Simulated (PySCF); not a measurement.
# A workflow on CN (SMILES [C]#N), part 2 of 2

PySCF 2.14.0.

## (3) Vibrational wavenumbers at UO3LYP/6-31G(d) (density fitting with def2-universal-jkfit, spherical functions) (run 2)

The input, job.py:

```python
import numpy
from pyscf import gto, dft, symm
from pyscf.hessian import thermo

molecule = gto.Mole()
molecule.atom = [
    ('C', (0.000000, 0.000000, -0.588457)),
    ('N', (0.000000, 0.000000, 0.588457)),
]
molecule.spin = 1
molecule.charge = 0
molecule.basis = '6-31g*'
molecule.max_memory = 1860
molecule.verbose = 4
molecule.build()

myscf = dft.UKS(molecule, xc='o3lyp')
myscf = myscf.density_fit(auxbasis='def2-universal-jkfit')
myscf.max_cycle = 100
myscf = myscf.newton()
myscf.kernel()

etot = myscf.e_tot
print('E(%s) = %.9f' % ('O3LYP', etot))
hess = myscf.Hessian().kernel()
modes = thermo.harmonic_analysis(molecule, hess)
print('frequencies (1/cm)', numpy.round(modes['freq_wavenumber'], 1))
symm.geom.TOLERANCE = 1e-3  # for the symmetry number
th = thermo.thermo(myscf, modes['freq_au'], 500, 101325)
thermo.dump_thermo(molecule, th)
```

Run with:

```
OMP_NUM_THREADS=1 python job.py
```

The program printed:

```text
PySCF version 2.14.0

[INPUT] num. atoms = 2
[INPUT] num. electrons = 13
[INPUT] charge = 0
[INPUT] spin (= nelec alpha-beta = 2S) = 1
[INPUT] symmetry False subgroup None
[INPUT] Mole.unit = angstrom
[INPUT] Symbol           X                Y                Z      unit          X                Y                Z       unit  Magmom
[INPUT]  1 C      0.000000000000   0.000000000000  -0.588457000000 AA    0.000000000000   0.000000000000  -1.112022566083 Bohr   0.0
[INPUT]  2 N      0.000000000000   0.000000000000   0.588457000000 AA    0.000000000000   0.000000000000   1.112022566083 Bohr   0.0

nuclear repulsion = 18.8845088584552
number of shells = 12
number of NR pGTOs = 54
number of NR cGTOs = 28
basis = 6-31g*
ecp = {}

******** <class 'pyscf.soscf.newton_ah.SecondOrderDFUKS'> ********
method = SecondOrderDFUKS
initial guess = minao
damping factor = 0
level_shift factor = 0
DIIS = <class 'pyscf.scf.diis.CDIIS'>
diis_start_cycle = 1
diis_space = 8
diis_damp = 0
SCF conv_tol = 1e-09
SCF conv_tol_grad = None
SCF max_cycles = 100
direct_scf = False
number electrons alpha = 7  beta = 6
XC library pyscf.dft.libxc version 7.0.0
    S. Lehtola, C. Steigemann, M. J.T. Oliveira, and M. A.L. Marques.,  SoftwareX 7, 1–5 (2018)
XC functionals = o3lyp
    W.-M. Hoe, A. J. Cohen, and N. C. Handy.,  Chem. Phys. Lett. 341, 319–328 (2001)
    A. J. Cohen and N. C. Handy.,  Mol. Phys. 99, 607 (2001)
radial grids:
    Treutler-Ahlrichs [JCP 102, 346 (1995); DOI:10.1063/1.469408] (M4) radial grids

becke partition: Becke, JCP 88, 2547 (1988); DOI:10.1063/1.454033
pruning grids: <function nwchem_prune>
grids dens level: 3
symmetrized grids: False
atomic radii adjust function: <function treutler_atomic_radii_adjust>
small_rho_cutoff = 0
******** <class 'pyscf.df.df_jk.DFUKS'> Newton solver flags ********
SCF tol = 1e-09
conv_tol_grad = None
max. SCF cycles = 100
direct_scf = False
max_cycle_inner = 12
max_stepsize = 0.05
ah_start_tol = 1e+09
ah_level_shift = 0
ah_conv_tol = 1e-12
ah_lindep = 1e-14
ah_start_cycle = 1
ah_max_cycle = 40
ah_grad_trust_region = 2.5
kf_interval = 4
kf_trust_region = 5
canonicalization = True
Set conv_tol_grad to 3.16228e-05
tot grids = 28024
******** <class 'pyscf.df.df.DF'> ********
auxbasis = def2-universal-jkfit
[... the frontier-level lines of each cycle are left out ...]


Initial guess E= -92.64926942419  |g|= 0.259869
macro= 0  E= -92.6809879168583  delta_E= -0.0317185  |g|= 0.02254  3 KF 12 JK
macro= 1  E= -92.6835817435134  delta_E= -0.00259383  |g|= 0.0244277  2 KF 5 JK
macro= 2  E= -92.6839921778713  delta_E= -0.000410434  |g|= 6.36913e-05  3 KF 11 JK
macro= 3  E= -92.6839921778716  delta_E= -2.98428e-13  |g|= 5.91463e-06  1 KF 2 JK
Canonicalize SCF orbitals
macro X = 4  E=-92.6839921778716  |g|= 5.91463e-06  total 10 KF 35 JK
converged SCF energy = -92.6839921778716  <S^2> = 0.75742695  2S+1 = 2.0074132
E(O3LYP) = -92.683992178
frequencies (1/cm) [2151.2]
temperature 500.0000 [K]
pressure 101325.00 [Pa]
Rotational constants [GHz] inf 56.42575 56.42575
Symmetry number 1
Zero-point energy (ZPE) 0.00490 [Eh]   12866.925 [J/mol]
                           tot       elec      trans        rot        vib
Entropy [J/mol/K]       217.724      5.763    160.135     51.703      0.123
Cv [J/mol/K]             21.442      0.000     12.472      8.314      0.656
Cp [J/mol/K]             29.756      0.000     20.786      8.314      0.656
Internal energy [J/mol]                      6235.845   4157.230  12919.776
Internal energy [Eh]   -92.67511  -92.68399
Enthalpy [J/mol]                            10393.075   4157.230  12919.776
Enthalpy [Eh]          -92.67353
Gibbs free energy [J/mol]                  -69674.474 -21694.064  12858.396
Gibbs free energy [Eh] -92.71499
```

Run time: 5.4 s. Hardware: 1 thread of Arm Neoverse V2, shared host; peak memory 0.32 GiB.

## (4) A single-point energy at DF-CCSD(T)/ma-def2-SVP (density fitting) (run 3)

The input, run.py:

```python
# [C]#N
from pyscf import gto, cc

mol = gto.M(
    atom=[
    ('C', (0.419401, -0.218534, 0.270087)),
    ('N', (-0.605410, 0.180381, -0.149144)),
],
    verbose=3,
    max_memory=1860,
    charge=0,
    basis='ma-def2-svp',
    spin=1,
)

myscf = mol.UHF()
myscf = myscf.density_fit()
myscf.max_cycle = 100
myscf.kernel()

mycc = cc.CCSD(myscf, frozen=2).density_fit()
mycc.kernel()
e_t = mycc.ccsd_t()
e_tot = mycc.e_tot + e_t
print('E = %.10f Eh' % e_tot)
dip = myscf.dip_moment()
pop, q = myscf.mulliken_pop()
```

Run with:

```
OMP_NUM_THREADS=1 python run.py
```

The program printed:

```text
WARN: Even tempered Gaussians are generated as DF auxbasis for  N C

converged SCF energy = -92.1306228310625  <S^2> = 1.1987316  2S+1 = 2.4072653
E(UCCSD) = -92.39463367999221  E_corr = -0.2640108489297129
UCCSD(T) correction = -0.0127366437458288
E = -92.4073703237 Eh
Dipole moment(X, Y, Z, Debye):  1.98203, -0.77152,  0.81081
 ** Mulliken pop       alpha | beta **
pop of  0 C 1s        0.99603 | 0.99448
pop of  0 C 2s        0.60915 | 0.29397
pop of  0 C 3s        0.24273 | 0.02256
pop of  0 C 4s        0.00679 | -0.00906
pop of  0 C 2px       0.50538 | 0.13834
pop of  0 C 2py       0.46511 | 0.13842
pop of  0 C 2pz       0.46586 | 0.13842
pop of  0 C 3px       0.16195 | 0.00820
pop of  0 C 3py       0.24408 | 0.05768
pop of  0 C 3pz       0.24255 | 0.05675
pop of  0 C 4px      -0.00370 | -0.00021
pop of  0 C 4py       0.00361 | 0.00466
pop of  0 C 4pz       0.00347 | 0.00457
pop of  0 C 3dxy      0.00281 | 0.00824
pop of  0 C 3dyz      0.00075 | 0.00256
pop of  0 C 3dz^2     0.00143 | 0.00475
pop of  0 C 3dxz      0.00288 | 0.00813
pop of  0 C 3dx2-y2    0.00287 | 0.00777
pop of  1 N 1s        0.99571 | 0.99557
pop of  1 N 2s        0.52274 | 0.56428
pop of  1 N 3s        0.31488 | 0.34865
pop of  1 N 4s        0.01987 | 0.04154
pop of  1 N 2px       0.39084 | 0.43886
pop of  1 N 2py       0.19125 | 0.45676
pop of  1 N 2pz       0.19497 | 0.45643
pop of  1 N 3px       0.14843 | 0.20599
pop of  1 N 3py       0.11991 | 0.29137
pop of  1 N 3pz       0.12044 | 0.28977
pop of  1 N 4px       0.00696 | 0.00407
pop of  1 N 4py      -0.00055 | 0.00593
pop of  1 N 4pz      -0.00041 | 0.00590
pop of  1 N 3dxy      0.00556 | 0.00383
pop of  1 N 3dyz      0.00160 | 0.00106
pop of  1 N 3dz^2     0.00302 | 0.00201
pop of  1 N 3dxz      0.00559 | 0.00389
pop of  1 N 3dx2-y2    0.00546 | 0.00384
In total             7.00000 | 6.00000
 ** Mulliken atomic charges   ( Nelec_alpha | Nelec_beta ) **
charge of  0C =      0.16603  (     3.95374      1.88023 )
charge of  1N =     -0.16603  (     3.04626      4.11977 )
```

Run time: 4.5 s. Hardware: 1 thread of Arm Neoverse V2, shared host; peak memory 0.14 GiB.

## (5) Energy and one-electron properties at UMN15-L/cc-pVTZ (sfX2C) (run 4)

The input, calc.py:

```python
from pyscf import gto, dft

system = gto.M(
    atom='''
C        0.419401      -0.218534       0.270087
N       -0.605410       0.180381      -0.149144
''',
    basis='cc-pvtz',
    spin=1,
    max_memory=1860,
    charge=0,
    verbose=4,
)

ks = dft.UKS(system)
ks.xc = 'mn15-l'
ks = ks.x2c()
ks.max_cycle = 100
ks.kernel()
if not ks.converged:
    ks = ks.newton().run(ks.mo_coeff, ks.mo_occ)

e_tot = ks.e_tot
print('E = %.10f Eh' % e_tot)
dip = ks.dip_moment()
pop, q = ks.mulliken_pop()
quad = ks.quad_moment()
```

Run with:

```
OMP_NUM_THREADS=1 python calc.py
```

The program printed:

```text
PySCF version 2.14.0

[INPUT] num. atoms = 2
[INPUT] num. electrons = 13
[INPUT] charge = 0
[INPUT] spin (= nelec alpha-beta = 2S) = 1
[INPUT] symmetry False subgroup None
[INPUT] Mole.unit = angstrom
[INPUT] Symbol           X                Y                Z      unit          X                Y                Z       unit  Magmom
[INPUT]  1 C      0.419401000000  -0.218534000000   0.270087000000 AA    0.792553026369  -0.412969408906   0.510390459805 Bohr   0.0
[INPUT]  2 N     -0.605410000000   0.180381000000  -0.149144000000 AA   -1.144059093073   0.340870688075  -0.281841313122 Bohr   0.0

nuclear repulsion = 18.8845168280106
number of shells = 18
number of NR pGTOs = 84
number of NR cGTOs = 60
basis = cc-pvtz
ecp = {}

******** <class 'pyscf.x2c.sfx2c1e.sfX2C1eUKS'> ********
method = sfX2C1eUKS
initial guess = minao
damping factor = 0
level_shift factor = 0
DIIS = <class 'pyscf.scf.diis.CDIIS'>
diis_start_cycle = 1
diis_space = 8
diis_damp = 0
SCF conv_tol = 1e-09
SCF conv_tol_grad = None
SCF max_cycles = 100
direct_scf = True
direct_scf_tol = 1e-13
number electrons alpha = 7  beta = 6
XC library pyscf.dft.libxc version 7.0.0
    S. Lehtola, C. Steigemann, M. J.T. Oliveira, and M. A.L. Marques.,  SoftwareX 7, 1–5 (2018)
XC functionals = mn15-l
radial grids:
    Treutler-Ahlrichs [JCP 102, 346 (1995); DOI:10.1063/1.469408] (M4) radial grids

becke partition: Becke, JCP 88, 2547 (1988); DOI:10.1063/1.454033
pruning grids: <function nwchem_prune>
grids dens level: 3
symmetrized grids: False
atomic radii adjust function: <function treutler_atomic_radii_adjust>
small_rho_cutoff = 0

******** <class 'pyscf.x2c.sfx2c1e.SpinFreeX2CHelper'> ********
approx = 1e
xuncontract = 1
Set gradient conv threshold to 3.16228e-05
tot grids = 28024
init E= -92.8124976952105
[... the frontier-level lines of each cycle are left out ...]


cycle= 1 E= -92.6784992990089  delta_E= 0.134  |g|= 0.231  |ddm|= 0.923
cycle= 2 E= -92.3970155090232  delta_E= 0.281  |g|= 0.791  |ddm|= 0.523
cycle= 3 E= -92.7046898937473  delta_E= -0.308  |g|= 0.0567  |ddm|= 0.391
cycle= 4 E= -92.7062586296213  delta_E= -0.00157  |g|= 0.0189  |ddm|= 0.0278
cycle= 5 E= -92.7066322483673  delta_E= -0.000374  |g|= 0.0111  |ddm|= 0.0227
cycle= 6 E= -92.7068402810895  delta_E= -0.000208  |g|= 0.00517  |ddm|= 0.0205
cycle= 7 E= -92.7069186061122  delta_E= -7.83e-05  |g|= 0.00133  |ddm|= 0.0177
cycle= 8 E= -92.7069250117529  delta_E= -6.41e-06  |g|= 0.000648  |ddm|= 0.00412
cycle= 9 E= -92.7069265649235  delta_E= -1.55e-06  |g|= 0.000227  |ddm|= 0.00326
cycle= 10 E= -92.7069265991289  delta_E= -3.42e-08  |g|= 6.25e-05  |ddm|= 0.000368
cycle= 11 E= -92.7069266026299  delta_E= -3.5e-09  |g|= 1.27e-05  |ddm|= 0.00013
cycle= 12 E= -92.7069266027262  delta_E= -9.64e-11  |g|= 4.99e-07  |ddm|= 1.28e-05
Extra cycle  E= -92.7069266027263  delta_E= -2.84e-14  |g|= 7.45e-07  |ddm|= 6.64e-07
converged SCF energy = -92.7069266027263  <S^2> = 0.76729942  2S+1 = 2.0172252
E = -92.7069266027 Eh
Dipole moment(X, Y, Z, Debye):  1.38467, -0.53900,  0.56646
 ** Mulliken pop       alpha | beta **
pop of  0 C 1s        1.00024 | 0.99692
pop of  0 C 2s        0.49225 | 0.33436
pop of  0 C 3s        0.10142 | 0.07633
pop of  0 C 4s        0.26457 | 0.09631
pop of  0 C 2px       0.18924 | 0.05771
pop of  0 C 2py       0.13093 | 0.09265
pop of  0 C 2pz       0.13201 | 0.09200
pop of  0 C 3px       0.30951 | 0.10225
pop of  0 C 3py       0.25605 | 0.17768
pop of  0 C 3pz       0.25705 | 0.17627
pop of  0 C 4px       0.08115 | 0.04960
pop of  0 C 4py       0.09958 | 0.08764
pop of  0 C 4pz       0.09924 | 0.08693
pop of  0 C 3dxy      0.00199 | 0.00329
pop of  0 C 3dyz      0.00054 | 0.00101
pop of  0 C 3dz^2     0.00103 | 0.00188
pop of  0 C 3dxz      0.00203 | 0.00325
pop of  0 C 3dx2-y2    0.00201 | 0.00312
pop of  0 C 4dxy      0.00497 | 0.00899
pop of  0 C 4dyz      0.00131 | 0.00259
pop of  0 C 4dz^2     0.00252 | 0.00488
pop of  0 C 4dxz      0.00509 | 0.00903
pop of  0 C 4dx2-y2    0.00508 | 0.00882
pop of  0 C 4f-3      0.00075 | 0.00024
pop of  0 C 4f-2      0.00068 | 0.00027
pop of  0 C 4f-1      0.00021 | 0.00010
pop of  0 C 4f+0      0.00025 | 0.00006
pop of  0 C 4f+1      0.00129 | 0.00060
pop of  0 C 4f+2      0.00070 | 0.00026
pop of  0 C 4f+3      0.00137 | 0.00063
pop of  1 N 1s        0.99543 | 0.99524
pop of  1 N 2s        0.49316 | 0.49650
pop of  1 N 3s        0.10865 | 0.10911
pop of  1 N 4s        0.22023 | 0.21360
pop of  1 N 2px       0.18511 | 0.12844
pop of  1 N 2py       0.13224 | 0.13950
pop of  1 N 2pz       0.13323 | 0.13929
pop of  1 N 3px       0.32573 | 0.25790
pop of  1 N 3py       0.26179 | 0.28026
pop of  1 N 3pz       0.26298 | 0.27985
pop of  1 N 4px       0.13544 | 0.13910
pop of  1 N 4py       0.13661 | 0.15838
pop of  1 N 4pz       0.13659 | 0.15802
pop of  1 N 3dxy      0.00137 | 0.00115
pop of  1 N 3dyz      0.00037 | 0.00032
pop of  1 N 3dz^2     0.00071 | 0.00061
pop of  1 N 3dxz      0.00139 | 0.00116
pop of  1 N 3dx2-y2    0.00138 | 0.00114
pop of  1 N 4dxy      0.00511 | 0.00603
pop of  1 N 4dyz      0.00163 | 0.00184
pop of  1 N 4dz^2     0.00300 | 0.00343
pop of  1 N 4dxz      0.00500 | 0.00598
pop of  1 N 4dx2-y2    0.00474 | 0.00574
pop of  1 N 4f-3      0.00046 | 0.00024
pop of  1 N 4f-2      0.00040 | 0.00022
pop of  1 N 4f-1      0.00012 | 0.00007
pop of  1 N 4f+0      0.00016 | 0.00008
pop of  1 N 4f+1      0.00073 | 0.00043
pop of  1 N 4f+2      0.00041 | 0.00023
pop of  1 N 4f+3      0.00078 | 0.00046
In total             7.00000 | 6.00000
 ** Mulliken atomic charges   ( Nelec_alpha | Nelec_beta ) **
charge of  0C =      0.07929  (     3.44505      2.47566 )
charge of  1N =     -0.07929  (     3.55495      3.52434 )
Traceless quadrupole moment (Debye*A):
```

Wall time 4.2 s (1 thread of Arm Neoverse V2, shared host); peak memory 0.2 GiB.

Atomic charges (e):

| atom | Mulliken |
| --- | --- |
| C1 | +0.079 |
| N2 | -0.079 |

## (6) Results

What follows sums up all 2 parts.

| quantity | value |
| --- | --- |
| run 1, UO3LYP/6-31G*: total energy at the end | -92.68399 Eh |
| run 1, UO3LYP/6-31G*: dipole moment | 1.20 D |
| run 1, UO3LYP/6-31G*: HOMO energy (highest over α and β) | -9.59 eV |
| run 1, UO3LYP/6-31G*: LUMO energy (lowest over α and β) | -6.70 eV |
| run 1, UO3LYP/6-31G*: bond length | 1.177 Å |
| run 1, UO3LYP/6-31G*: ⟨S²⟩ | 0.757 |
| run 2, UO3LYP/6-31G*: harmonic wavenumber | 2151 cm⁻¹ |
| run 2, UO3LYP/6-31G*: zero-point energy | 12.9 kJ/mol |
| run 2, UO3LYP/6-31G*: ideal-gas entropy at 500 K (symmetry number 1 as used) | 52.0 cal/(mol K) |
| run 3, DF-CCSD(T)/ma-def2-SVP: total energy | -92.40737 Eh |
| run 3, DF-CCSD(T)/ma-def2-SVP: dipole moment (Hartree–Fock density) | 2.28 D |
| run 3, DF-CCSD(T)/ma-def2-SVP: HOMO energy (Hartree–Fock orbitals) (highest over α and β) | -14.30 eV |
| run 3, DF-CCSD(T)/ma-def2-SVP: LUMO energy (Hartree–Fock orbitals) (lowest over α and β) | -1.05 eV |
| run 3, DF-CCSD(T)/ma-def2-SVP: correlation energy (2 core orbitals frozen) | -276.7 mEh |
| run 3, DF-CCSD(T)/ma-def2-SVP: (T) correction | -12.74 mEh |
| run 3, DF-CCSD(T)/ma-def2-SVP: ⟨S²⟩ of the reference determinant | 1.199 |
| run 3, DF-CCSD(T)/ma-def2-SVP: T1 diagnostic | 0.091 |
| run 4, UMN15-L/cc-pVTZ: total energy | -92.70693 Eh |
| run 4, UMN15-L/cc-pVTZ: dipole moment | 1.59 D |
| run 4, UMN15-L/cc-pVTZ: HOMO energy (highest over α and β) | -9.48 eV |
| run 4, UMN15-L/cc-pVTZ: LUMO energy (lowest over α and β) | -6.61 eV |
| run 4, UMN15-L/cc-pVTZ: ⟨S²⟩ | 0.767 |

**Reading.** The optimisation (run 1, UO3LYP/6-31G*) took 3 steps and changed the energy by -0.101 eV. The one mode (run 2, UO3LYP/6-31G*) is real, so the shape is a minimum at this level. ⟨S²⟩ (run 3, DF-CCSD(T)/ma-def2-SVP) is 1.20 where a pure doublet has 0.75: the reference is spin-contaminated. The T1 diagnostic (run 3, DF-CCSD(T)/ma-def2-SVP) of 0.091 is above the customary mark for such species, so a single reference may not serve. The triples (run 3, DF-CCSD(T)/ma-def2-SVP) make up 4.6 % of the correlation energy.
